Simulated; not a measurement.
# AlCO+ (triplet): one geometry, many settings

Aim: run AlCO+ (triplet) at one geometry under a spread of methods and options, and see what each costs and gives.

Program: an electronic-structure code, Gaussian basis. Level of theory: the settings change from run to run. These are calculated values, not measurements.

28 further runs of the same task are left out: 2 for a known fault of the program, 8 that didn't finish, 18 set aside as unsound or not needed.

**1. The system**

The geometry is a PBE0/def2-TZVP stationary point (not a proven minimum) of the parent state, kept for this charge and spin.

3 atoms, charge 1, spin multiplicity 3.

Atoms are counted from 1 here; the program's logs count them from 0.

Bond lengths: Al1–C2 1.847 Å, C2–O3 1.158 Å. Angles: Al1–C2–O3 180.0°.

**2. CCSD(T) on ROHF/def2-SVP**

File in.yaml:

```yaml
crystal:
  periodic: [false, false, false]
  atoms:
    - {symbol: Al, position_ang: [0.000000, 0.000000, 1.617200]}
    - {symbol: C, position_ang: [0.000000, 0.000000, -0.229400]}
    - {symbol: O, position_ang: [0.000000, 0.000000, -1.387800]}
basis:
  gaussian: {orbitals: def2-SVP}
total_charge: 1
magnetization: {spin_polarized: false, initial_magnetization: 2}
hamiltonian: {pseudopotentials: {relativity: none}}
correlation: {method: ccsd_t, electrons: outside_noble_gas}
scf: {omitted_lower_state_checks: [cluster_reference]}
```

On the command line:

```console
$ dft run in.yaml --threads 1 --pin off --events-out ev --progress --plain --max-ram 2393MiB
```

Output:

```text
Functional definition: HF
  name "HF"
  cite "Fock, Z. Phys. 61, 126 (1930) doi:10.1007/BF01340294"
  parent pbe
  exchange = exact_x
  correlation = 0
these checks for a lower state are left out or cut short: cluster_reference
430 factors; integrals over basis functions are off by at most 1.3e-3 eV
mean field evaluation 1: about -9617.7504 eV, gradient 6.3e1 eV
mean field evaluation 2: about -9617.8800 eV, gradient 6.2e1 eV
mean field evaluation 4: about -9635.2324 eV, gradient 1.7e1 eV
mean field evaluation 8: about -9636.4418 eV, gradient 1.2e0 eV
mean field evaluation 16: about -9617.7504 eV, gradient 6.3e1 eV
mean field evaluation 32: about -9623.0134 eV, gradient 3.1e1 eV
mean field evaluation 64: about -9630.8011 eV, gradient 1.3e0 eV
mean field evaluation 96: about -9630.9583 eV, gradient 9.6e-1 eV
mean field evaluation 128: about -9630.8296 eV, gradient 4.2e-4 eV
mean field evaluation 160: about -9630.8242 eV, gradient 9.2e-1 eV
mean field evaluation 192: about -9549.9668 eV, gradient 1.5e2 eV
mean field -9636.49312036 eV, -354.1345903237 hartree, gradient 4.6e-6 eV, S^2 2.000000; 13 other end points of the search recorded, 0 dependent functions left out
7 core orbitals not correlated: weight in the atoms' cores, before any rotation towards them, 1.000 or more for the frozen orbitals, at most 0.000 for the correlated occupied ones
reference -9636.49312036 eV, -354.1345903237 hartree; 7, 5 occupied and 32, 34 virtual orbitals, 430 factors
second order -8.74045059 eV of doubles, -0.02579712 eV of singles
cycle   1  -8.40919770 eV  change    3.6e-1 eV  update   1.2e-1
cycle   2  -8.78620190 eV  change   -3.8e-1 eV  update   4.3e-2
cycle   3  -8.90159331 eV  change   -1.2e-1 eV  update   2.1e-2
cycle   4  -8.89925463 eV  change    2.3e-3 eV  update   6.0e-3
cycle   5  -8.90039522 eV  change   -1.1e-3 eV  update   2.7e-3
cycle   6  -8.90098625 eV  change   -5.9e-4 eV  update   1.2e-3
cycle   7  -8.90083370 eV  change    1.5e-4 eV  update   7.2e-4
cycle   8  -8.90091201 eV  change   -7.8e-5 eV  update   2.7e-4
cycle   9  -8.90094233 eV  change   -3.0e-5 eV  update   1.3e-4
cycle  10  -8.90088254 eV  change    6.0e-5 eV  update   4.7e-5
cycle  11  -8.90089688 eV  change   -1.4e-5 eV  update   1.8e-5
cycle  12  -8.90090322 eV  change   -6.3e-6 eV  update   7.0e-6
perturbative correction -0.37463329 eV, -0.0137675196 hartree
Total energy: -9645.76865688 eV, -354.4754600034 hartree
Checks for a lower state left out: cluster_reference
```

Wall time 1.9 s (1 thread of Arm Neoverse V2, shared host).

From the report: correlation -9.2755 eV; T1 0.024; largest double amplitude 0.06.

**3. MP2 on UHF/cc-pVDZ**

File in.yaml:

```yaml
crystal:
  periodic: [false, false, false]
  atoms:
    - {symbol: Al, position_ang: [0.000000, 0.000000, 1.617200]}
    - {symbol: C, position_ang: [0.000000, 0.000000, -0.229400]}
    - {symbol: O, position_ang: [0.000000, 0.000000, -1.387800]}
basis:
  gaussian: {orbitals: cc-pVDZ}
total_charge: 1
magnetization: {spin_polarized: true, initial_magnetization: 2}
correlation: {method: mp2, electrons: valence}
output: {forces: true}
```

Launched as before.

Output:

```text
Functional definition: HF
  name "HF"
  cite "Fock, Z. Phys. 61, 126 (1930) doi:10.1007/BF01340294"
  parent pbe
  exchange = exact_x
  correlation = 0
444 factors; integrals over basis functions are off by at most 1.3e-3 eV
mean field evaluation 1: about -9633.2504 eV, gradient 4.0e1 eV
mean field evaluation 2: about -9633.2551 eV, gradient 4.0e1 eV
mean field evaluation 4: about -9641.0681 eV, gradient 5.0e0 eV
mean field evaluation 8: about -9641.4704 eV, gradient 3.3e-1 eV
mean field evaluation 16: about -9641.4793 eV, gradient 2.2e-6 eV
mean field evaluation 32: about -9641.3815 eV, gradient 8.1e-1 eV
mean field -9641.47934609 eV, -354.3178307393 hartree, gradient 2.2e-6 eV, S^2 2.011981; 5 other end points of the search recorded, 0 dependent functions left out
7 core orbitals not correlated: weight in the atoms' cores, before any rotation towards them, 1.000 or more for the frozen orbitals, at most 0.000 for the correlated occupied ones
reference -9641.47934609 eV, -354.3178307393 hartree; 7, 5 occupied and 32, 34 virtual orbitals, 444 factors
second order -8.68507093 eV of doubles, -0.00000000 eV of singles
the calculation of the forces begins
Total energy: -9650.16441702 eV, -354.6370012090 hartree
Atom 0 at     0.000000     0.000000     1.617200 Å, force     0.000000     0.000000     2.262059 eV/Å
Atom 1 at     0.000000     0.000000    -0.229400 Å, force    -0.000000    -0.000000    -2.978690 eV/Å
Atom 2 at     0.000000     0.000000    -1.387800 Å, force    -0.000000     0.000000     0.716631 eV/Å
Dipole moment:    -0.000000    -0.000000     0.912752 e Å
```

Wall time 0.99 s (1 thread of Arm Neoverse V2, shared host).

From the report: ⟨S²⟩ of the determinant 2.012 (pure triplet: 2.00).

**4. CASSCF(4,3)/cc-pVDZ**

in.yaml, as its differences from that of step 3:

```diff
@@ -9,4 +9,3 @@
 total_charge: 1
-magnetization: {spin_polarized: true, initial_magnetization: 2}
-correlation: {method: mp2, electrons: valence}
-output: {forces: true}
+magnetization: {spin_polarized: false, initial_magnetization: 2}
+correlation: {active_space: {window: {electrons: 4, orbitals: 3}}}
```

Same command.

Output:

```text
Functional definition: HF
  name "HF"
  cite "Fock, Z. Phys. 61, 126 (1930) doi:10.1007/BF01340294"
  parent pbe
  exchange = exact_x
  correlation = 0
444 factors; integrals over basis functions are off by at most 1.3e-3 eV
mean field evaluation 1: about -9633.2526 eV, gradient 5.4e1 eV
mean field evaluation 2: about -9633.2573 eV, gradient 5.4e1 eV
mean field evaluation 4: about -9641.0883 eV, gradient 6.8e0 eV
mean field evaluation 8: about -9641.4210 eV, gradient 2.2e-1 eV
mean field evaluation 16: about -9636.5604 eV, gradient 3.6e0 eV
mean field evaluation 32: about -9635.7640 eV, gradient 6.3e0 eV
mean field evaluation 64: about -9640.5376 eV, gradient 9.9e0 eV
mean field -9641.42263615 eV, -354.3157466875 hartree, gradient 6.4e-6 eV, S^2 2.000000; 7 other end points of the search recorded, 0 dependent functions left out
reference -9641.42263615 eV, -354.3157466875 hartree; 14, 12 occupied and 32, 34 virtual orbitals, 444 factors
state -9641.42263615 eV, -354.3157466875 hartree
Total energy: -9641.42263615 eV, -354.3157466875 hartree
```

Run time: 1.7 s. Hardware: 1 thread of Arm Neoverse V2, shared host.

From the report: 9 determinants; active occupations 2.00, 1.00, 1.00. With so small a space the active step adds no correlation: the energy is the mean field's.

**5. CCSD on UHF/cc-pVDZ**

in.yaml, as its differences from that of step 4:

```diff
@@ -9,3 +9,6 @@
 total_charge: 1
-magnetization: {spin_polarized: false, initial_magnetization: 2}
-correlation: {active_space: {window: {electrons: 4, orbitals: 3}}}
+magnetization: {spin_polarized: true, initial_magnetization: 2}
+correlation: {method: ccsd, electrons: outside_noble_gas}
+accuracy: high
+scf: {omitted_lower_state_checks: [cluster_reference]}
+output: {forces: true}
```

The command is unchanged.

Output:

```text
Functional definition: HF
  name "HF"
  cite "Fock, Z. Phys. 61, 126 (1930) doi:10.1007/BF01340294"
  parent pbe
  exchange = exact_x
  correlation = 0
these checks for a lower state are left out or cut short: cluster_reference
893 factors; integrals over basis functions are off by at most 3.4e-9 eV
mean field evaluation 1: about -9633.2487 eV, gradient 4.0e1 eV
mean field evaluation 2: about -9633.2543 eV, gradient 4.0e1 eV
mean field evaluation 4: about -9641.0679 eV, gradient 5.0e0 eV
mean field evaluation 8: about -9641.4699 eV, gradient 3.3e-1 eV
mean field evaluation 16: about -9641.4794 eV, gradient 4.5e-8 eV
mean field evaluation 32: about -9639.9029 eV, gradient 9.0e0 eV
mean field evaluation 64: about -9641.4776 eV, gradient 1.6e-1 eV
mean field -9641.47943068 eV, -354.3178338481 hartree, gradient 4.5e-8 eV, S^2 2.011981; 5 other end points of the search recorded, 0 dependent functions left out
7 core orbitals not correlated: weight in the atoms' cores, before any rotation towards them, 1.000 or more for the frozen orbitals, at most 0.000 for the correlated occupied ones
reference -9641.47943068 eV, -354.3178338481 hartree; 7, 5 occupied and 32, 34 virtual orbitals, 893 factors
second order -8.68507997 eV of doubles, -0.00000000 eV of singles
cycle   1  -8.38632012 eV  change    3.0e-1 eV  update   1.1e-1
cycle   2  -8.75542067 eV  change   -3.7e-1 eV  update   4.0e-2
cycle   3  -8.87162659 eV  change   -1.2e-1 eV  update   2.2e-2
cycle   4  -8.86884653 eV  change    2.8e-3 eV  update   6.1e-3
cycle   5  -8.87071359 eV  change   -1.9e-3 eV  update   2.9e-3
cycle   6  -8.87152416 eV  change   -8.1e-4 eV  update   1.1e-3
cycle   7  -8.87148541 eV  change    3.9e-5 eV  update   6.0e-4
cycle   8  -8.87161645 eV  change   -1.3e-4 eV  update   2.0e-4
cycle   9  -8.87164330 eV  change   -2.7e-5 eV  update   8.6e-5
cycle  10  -8.87160075 eV  change    4.3e-5 eV  update   3.5e-5
cycle  11  -8.87161283 eV  change   -1.2e-5 eV  update   1.4e-5
cycle  12  -8.87161609 eV  change   -3.3e-6 eV  update   5.3e-6
cycle  13  -8.87161798 eV  change   -1.9e-6 eV  update   2.0e-6
cycle  14  -8.87161948 eV  change   -1.5e-6 eV  update   7.7e-7
cycle  15  -8.87161873 eV  change    7.5e-7 eV  update   3.6e-7
cycle  16  -8.87161876 eV  change   -2.9e-8 eV  update   2.0e-7
cycle  17  -8.87161888 eV  change   -1.2e-7 eV  update   1.0e-7
cycle  18  -8.87161887 eV  change    1.0e-8 eV  update   5.6e-8
cycle  19  -8.87161888 eV  change   -1.1e-8 eV  update   2.8e-8
cycle  20  -8.87161819 eV  change    6.9e-7 eV  update   1.3e-7
cycle  21  -8.87161828 eV  change   -9.2e-8 eV  update   5.3e-8
cycle  22  -8.87161821 eV  change    7.4e-8 eV  update   2.1e-8
cycle  23  -8.87161820 eV  change    1.2e-8 eV  update   8.4e-9
cycle  24  -8.87161820 eV  change  -2.3e-11 eV  update   3.6e-9
cycle  25  -8.87161820 eV  change   9.0e-10 eV  update   1.3e-9
the calculation of the forces begins
Total energy: -9650.35104888 eV, -354.6438598034 hartree
Atom 0 at     0.000000     0.000000     1.617200 Å, force     0.000000    -0.000000     2.174733 eV/Å
Atom 1 at     0.000000     0.000000    -0.229400 Å, force    -0.000000     0.000000    -3.741436 eV/Å
Atom 2 at     0.000000     0.000000    -1.387800 Å, force     0.000000    -0.000000     1.566703 eV/Å
Dipole moment:     0.000000     0.000000     0.957314 e Å
Checks for a lower state left out: cluster_reference
```

Run time: 6.5 s. Hardware: 1 thread of Arm Neoverse V2, shared host.

From the report: ⟨S²⟩ of the determinant 2.012 (pure triplet: 2.00); correlation -8.8716 eV; T1 0.024; largest double amplitude 0.06.

(Part 1 of 2 ends here.)
